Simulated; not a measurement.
# B2H2 (singlet): trial inputs and their diagnosis at a displaced geometry (v2)

3 inputs are run for B2H2 (singlet) as typed; the log has to tell whether the result can be used and what must change.

Computed with an electronic-structure code, Gaussian basis. Level: the settings change from run to run.

13 further runs of the same task are left out: 1 for a known fault of the program, 7 that didn't finish, 5 set aside as unsound or not needed.

### Step 1. What is computed

The geometry is a PBE0/def2-TZVP stationary point (not a proven minimum) with its atoms shifted at random (size 0.100 Å).

4 atoms, charge 0, spin multiplicity 1.

Atoms are counted from 1 here; the program's logs count them from 0.

Bond lengths: B1–B2 1.522 Å, B1–H3 1.183 Å, B2–H4 1.180 Å. Angles: B2–B1–H3 169.5°, B1–B2–H4 165.3°.

### Step 2. Attempt 1

in.yaml reads:

```yaml
crystal:
  periodic: [false, false, false]
  atoms:
    - {symbol: B, position_ang: [0.064568, 0.023749, 0.753361]}
    - {symbol: B, position_ang: [-0.100306, 0.032123, -0.760085]}
    - {symbol: H, position_ang: [-0.023685, -0.000301, 1.932509]}
    - {symbol: H, position_ang: [0.059423, -0.055571, -1.925785]}
basis:
  gaussian: {orbitals: cc-pVDZ}
magnetization: {spin_polarized: true, initial_magnetization: 0}
correlation: {method: mp2, electrons: outside_noble_gas}
scf: {max_iter: 3}
```

Started as:

```sh
$ dft run in.yaml --threads 1 --pin off --events-out ev --progress --plain --max-ram 2393MiB
```

What it wrote:

```text
Error: invalid value for `basis.gaussian`: such a run doesn't read scf.max_iter; remove what it names
```

It took 0.03 s on 1 thread of Arm Neoverse V2, shared host.

**Diagnosis.** The run was refused. The input holds a key that the program doesn't read here. Fix: remove it or spell it as the reference does.

### Step 3. Attempt 2

in.yaml reads:

```yaml
crystal:
  periodic: [false, false, false]
  atoms:
    - {symbol: B, position_ang: [0.064568, 0.023749, 0.753361]}
    - {symbol: B, position_ang: [-0.100306, 0.032123, -0.760085]}
    - {symbol: H, position_ang: [-0.023685, -0.000301, 1.932509]}
    - {symbol: H, position_ang: [0.059423, -0.055571, -1.925785]}
basis:
  gaussian: {orbitals: cc-pVTZ}
correlation: {method: sc_nevpt2, electrons: all, active_space: {window: {electrons: 6, orbitals: 2}}}
scf: {lower_state_search: full}
```

Launched as before.

What it wrote:

```text
Functional definition: HF
  name "HF"
  cite "Fock, Z. Phys. 61, 126 (1930) doi:10.1007/BF01340294"
  parent pbe
  exchange = exact_x
  correlation = 0
504 factors; integrals over basis functions are off by at most 1.0e-3 eV
mean field evaluation 1: about -1370.2675 eV, gradient 1.3e1 eV
mean field evaluation 2: about -1370.2659 eV, gradient 1.3e1 eV
mean field evaluation 4: about -1371.0964 eV, gradient 4.3e-1 eV
mean field evaluation 8: about -1371.0974 eV, gradient 1.1e-3 eV
mean field evaluation 16: about -1371.0876 eV, gradient 1.8e0 eV
mean field evaluation 32: about -1371.0333 eV, gradient 1.8e0 eV
mean field -1371.09744268 eV, -50.3869016552 hartree, gradient 9.7e-6 eV, S^2 0.000000; 4 other end points of the search recorded, 0 dependent functions left out; unrestricted orbitals would lower it
reference -1371.09744268 eV, -50.3869016552 hartree; 6, 6 occupied and 82, 82 virtual orbitals, 504 factors
Error: 6 electrons in 2 orbitals form no window around the highest filled level of the reference
```

It took 0.6 s on 1 thread of Arm Neoverse V2, shared host.

**Diagnosis.** The run stopped with an error. The active window can't be built from these electrons and orbitals. To mend it, choose counts that fit the spin, the electrons and the basis.

### Step 4. Attempt 3

in.yaml reads:

```yaml
crystal:
  periodic: [false, false, false]
  atoms:
    - {symbol: B, position_ang: [0.064568, 0.023749, 0.753361]}
    - {symbol: B, position_ang: [-0.100306, 0.032123, -0.760085]}
    - {symbol: H, position_ang: [-0.023685, -0.000301, 1.932509]}
    - {symbol: H, position_ang: [0.059423, -0.055571, -1.925785]}
basis:
  gaussian: {orbitals: cc-pVTZ, point_charges: [{charge: 1.00, position_ang: [3.498, 0.037, -0.009]}]}
magnetization: {spin_polarized: false}
correlation: {method: mp2, frozen_orbitals: {B: 0}}
scf: {lower_state_search: off}
```

Launched as before.

What it wrote:

```text
Functional definition: HF
  name "HF"
  cite "Fock, Z. Phys. 61, 126 (1930) doi:10.1007/BF01340294"
  parent pbe
  exchange = exact_x
  correlation = 0
these checks for a lower state are left out or cut short: stability, starts, cluster_reference, orbital_swaps, neighbouring_geometries, increment
Error: "frozen_orbitals" has no count for H
```

Wall time 0.03 s (1 thread of Arm Neoverse V2, shared host).

Diagnosis: The run was refused. The frozen-orbital counts are incomplete or too large. Fix: leave frozen_orbitals out, or give each element a count that its core has.

### Step 5. Summary

```tsv
attempt	level	ended	cause	time
1	MP2 on UHF/cc-pVDZ	refused	the input holds a key that the program doesn't read here	0.03 s
2	NEVPT2(6,2)/cc-pVTZ	stopped by an error	the active window can't be built from these electrons and orbitals	0.6 s
3	MP2 on RHF/cc-pVTZ	refused	the frozen-orbital counts are incomplete or too large	0.03 s
```

2 refused, 1 stopped by an error.
